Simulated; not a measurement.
According to DFT-PBE with PAW potentials, Ni in the fcc (Cu type) structure (Fm-3m) relaxes to a = 3.519 Å. Ni has 12 nearest neighbours from 2.49 Å (cuboctahedral).

Electronic character: metallic (no gap). The magnetic state found is ferromagnetic.

The bulk modulus is 199 GPa.

Measured, for comparison: a (Å) 3.508 [static lattice; 0 K; as given in Daniel Mejia-Rodriguez, S. B. Trickey, Physical review. B. (2018), arXiv:1807.09216] against 3.519; B₀ (GPa) 192 [static lattice; 0 K; as given in Daniel Mejia-Rodriguez, S. B. Trickey, Physical review. B. (2018), arXiv:1807.09216] against 199. The calculation is for a static lattice.

Symmetry was held in the PBE relaxation. Spin order of the final state: ferromagnetic, chosen from 3 collinear starts compared on coarse meshes (ties went to the first, and starts can fall back to one state), not a proven ground state. Textbook magnetic order: ferromagnetic.

Potentials: the earlier of the program's two PAW sets.
